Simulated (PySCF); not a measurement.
# C2H2Cl2 (cis-1,2-Dichloroethene) at B3LYP/ANO-RCC-VDZ (sfX2C)

Aim: the vertical ionisation energy of C2H2Cl2 (cis-1,2-Dichloroethene) at B3LYP/ANO-RCC-VDZ (sfX2C), from 2 runs. The job is set up through a Python script.

The results are computed with PySCF 2.14.0.

**What was measured.**

From NIST CCCBDB, for the gas: dipole moment 1.9 D.

The runs below are set against these values where they give the same quantity.

## (1) Starting point

C2H2Cl2 has 6 atoms, charge 0, and is taken as a singlet. SMILES: `Cl/C=C\Cl`. Geometry: relaxed at PBE0-D4/def2-TZVP.

Bond lengths: Cl1–C2 1.705 Å, C2–C3 1.324 Å, C3–Cl4 1.705 Å, C2–H5 1.082 Å, C3–H6 1.082 Å. Angles: Cl1–C2–C3 124.9°, C2–C3–Cl4 124.9°, Cl1–C2–H5 114.8°, C3–C2–H5 120.4°, C2–C3–H6 120.4°, Cl4–C3–H6 114.8°.

## (2) A single-point energy at B3LYP/ANO-RCC-VDZ (sfX2C)

The input, input.py:

```python
# cis-1,2-Dichloroethene
from pyscf import gto, dft

molecule = gto.M(
    atom='''
Cl     1.351853    -3.542518    -0.846900
C      1.212751    -0.422203    -0.054651
C     -0.898754     0.898867     0.190428
Cl    -3.867740    -0.276864    -0.241072
H      3.028948     0.465080     0.252392
H     -0.827058     2.877637     0.699803
''',
    max_memory=1860,
    spin=0,
    charge=0,
    unit='bohr',
    basis='ano-rcc-vdz',
    verbose=4,
)

mf = dft.RKS(molecule, xc='b3lyp')
mf = mf.x2c()
mf.conv_tol = 1e-10
mf.grids.level = 4
mf.kernel()
if not mf.converged:
    mf = mf.newton().run(mf.mo_coeff, mf.mo_occ)

etot = mf.e_tot
print('Final energy', etot)
```

On the command line:

```console
$ OMP_NUM_THREADS=1 python input.py
```

Standard output:

```text
PySCF version 2.14.0

[INPUT] num. atoms = 6
[INPUT] num. electrons = 48
[INPUT] charge = 0
[INPUT] spin (= nelec alpha-beta = 2S) = 0
[INPUT] symmetry False subgroup None
[INPUT] Mole.unit = bohr
[INPUT] Symbol           X                Y                Z      unit          X                Y                Z       unit  Magmom
[INPUT]  1 Cl     0.715369800114  -1.874619794874  -0.448160179928 AA    1.351853000000  -3.542518000000  -0.846900000000 Bohr   0.0
[INPUT]  2 C      0.641760191720  -0.223420205982  -0.028920063754 AA    1.212751000000  -0.422203000000  -0.054651000000 Bohr   0.0
[INPUT]  3 C     -0.475600135023   0.475659932048   0.100770157921 AA   -0.898754000000   0.898867000000   0.190428000000 Bohr   0.0
[INPUT]  4 Cl    -2.046719865764  -0.146510119324  -0.127569808591 AA   -3.867740000000  -0.276864000000  -0.241072000000 Bohr   0.0
[INPUT]  5 H      1.602850254662   0.246109737255   0.133560094619 AA    3.028948000000   0.465080000000   0.252392000000 Bohr   0.0
[INPUT]  6 H     -0.437660245709   1.522779921700   0.370319799733 AA   -0.827058000000   2.877637000000   0.699803000000 Bohr   0.0

nuclear repulsion = 186.116420121752
number of shells = 10
number of NR pGTOs = 204
number of NR cGTOs = 48
basis = ano-rcc-vdz
ecp = {}

******** <class 'pyscf.x2c.sfx2c1e.sfX2C1eRKS'> ********
method = sfX2C1eRKS
initial guess = minao
damping factor = 0
level_shift factor = 0
DIIS = <class 'pyscf.scf.diis.CDIIS'>
diis_start_cycle = 1
diis_space = 8
diis_damp = 0
SCF conv_tol = 1e-10
SCF conv_tol_grad = None
SCF max_cycles = 50
direct_scf = True
direct_scf_tol = 1e-13
XC library pyscf.dft.libxc version 7.0.0
    S. Lehtola, C. Steigemann, M. J.T. Oliveira, and M. A.L. Marques.,  SoftwareX 7, 1–5 (2018)
XC functionals = b3lyp
    P. J. Stephens, F. J. Devlin, C. F. Chabalowski, and M. J. Frisch.,  J. Phys. Chem. 98, 11623 (1994)
radial grids:
    Treutler-Ahlrichs [JCP 102, 346 (1995); DOI:10.1063/1.469408] (M4) radial grids

becke partition: Becke, JCP 88, 2547 (1988); DOI:10.1063/1.454033
pruning grids: <function nwchem_prune>
grids dens level: 4
symmetrized grids: False
atomic radii adjust function: <function treutler_atomic_radii_adjust>
small_rho_cutoff = 0

******** <class 'pyscf.x2c.sfx2c1e.SpinFreeX2CHelper'> ********
approx = 1e
xuncontract = 1
Set gradient conv threshold to 1e-05
Initial guess from minao.
tot grids = 146016
init E= -1001.26572476524
  HOMO = -0.268994348711959  LUMO = -0.0451357984506178  gap/eV = 6.09150
cycle= 1 E= -1000.65822539706  delta_E= 0.607  |g|= 0.195  |ddm|= 3.58
  HOMO = -0.26062790054079  LUMO = -0.034447874897185  gap/eV = 6.15467
cycle= 2 E= -1000.65588941941  delta_E= 0.00234  |g|= 0.237  |ddm|=  1.1
  HOMO = -0.263390791768012  LUMO = -0.013264017083513  gap/eV = 6.80630
cycle= 3 E= -1000.67278604435  delta_E= -0.0169  |g|= 0.0387  |ddm|= 0.499
  HOMO = -0.269379006145626  LUMO = -0.020488615900973  gap/eV = 6.77265
cycle= 4 E= -1000.67317152956  delta_E= -0.000385  |g|= 0.00862  |ddm|= 0.0501
  HOMO = -0.267576509023629  LUMO = -0.0183874799451578  gap/eV = 6.78078
cycle= 5 E= -1000.67319423477  delta_E= -2.27e-05  |g|= 0.000803  |ddm|= 0.0156
  HOMO = -0.267770655567481  LUMO = -0.018599589693665  gap/eV = 6.78029
cycle= 6 E= -1000.67319448168  delta_E= -2.47e-07  |g|= 4.65e-05  |ddm|= 0.0023
  HOMO = -0.267760115684702  LUMO = -0.0185827377230687  gap/eV = 6.78046
cycle= 7 E= -1000.67319448272  delta_E= -1.03e-09  |g|= 8.39e-06  |ddm|= 0.000217
  HOMO = -0.267760089752157  LUMO = -0.0185834068784818  gap/eV = 6.78044
cycle= 8 E= -1000.67319448275  delta_E= -3.07e-11  |g|= 1.82e-06  |ddm|= 2.38e-05
  HOMO = -0.267760200085575  LUMO = -0.0185835441040787  gap/eV = 6.78044
Extra cycle  E= -1000.67319448274  delta_E= 3.64e-12  |g|= 3.5e-06  |ddm|= 7.15e-06
converged SCF energy = -1000.67319448274
Final energy -1000.6731944827428
```

Run time: 7.2 s. Hardware: 1 thread of Arm Neoverse V2, shared host; peak memory 0.3 GiB.

## (3) The doublet cation

The input, geometry.xyz:

```xyz
6

Cl     0.715370    -1.874620    -0.448160
C      0.641760    -0.223420    -0.028920
C     -0.475600     0.475660     0.100770
Cl    -2.046720    -0.146510    -0.127570
H      1.602850     0.246110     0.133560
H     -0.437660     1.522780     0.370320
```

The input, job.py:

```python
from pyscf import gto, dft

molecule = gto.M(
    atom='geometry.xyz',
    verbose=3,
    spin=1,
    max_memory=1860,
    charge=1,
    basis='ano-rcc-vdz',
)

ks = dft.UKS(molecule, xc='b3lyp')
ks = ks.x2c()
ks.grids.level = 4
ks.conv_tol = 1e-10
ks.kernel()
if not ks.converged:
    ks = ks.newton().run(ks.mo_coeff, ks.mo_occ)

e_final = ks.e_tot
print(f'total energy: {e_final:.8f} hartree')
```

On the command line:

```console
$ OMP_NUM_THREADS=1 python job.py
```

Standard output:

```text
WARN: HOMO -0.268994447097568 >= LUMO -0.268994447097558

converged SCF energy = -1000.31387313133  <S^2> = 0.75152329  2S+1 = 2.0015227
total energy: -1000.31387313 hartree
```

It took 12 s on 1 thread of Arm Neoverse V2, shared host; peak memory 0.31 GiB.

## (4) What came out

At B3LYP/ANO-RCC-VDZ (sfX2C):

| quantity | value |
| --- | --- |
| singlet C2H2Cl2: total energy | -1000.67319 Eh |
| singlet C2H2Cl2: dipole moment | 2.19 D |
| singlet C2H2Cl2: HOMO energy | -7.29 eV |
| singlet C2H2Cl2: LUMO energy | -0.51 eV |
| singlet C2H2Cl2: HOMO–LUMO gap | 6.78 eV |
| doublet cation: total energy | -1000.31387 Eh |
| doublet cation: HOMO energy (highest over α and β) | -14.54 eV |
| doublet cation: LUMO energy (lowest over α and β) | -12.28 eV |
| doublet cation: ⟨S²⟩ | 0.752 |
| vertical ionisation energy (to the doublet cation) | 9.778 eV |

What this shows: The vertical ionisation energy comes to 9.78 eV (225 kcal/mol). −ε(HOMO) before ionisation, 7.29 eV, is 2.49 eV below this ionisation energy. At B3LYP/ANO-RCC-VDZ: Experiment gives 1.90 D for the dipole moment (NIST CCCBDB), so the computed value is 0.29 D (15 %) too high.
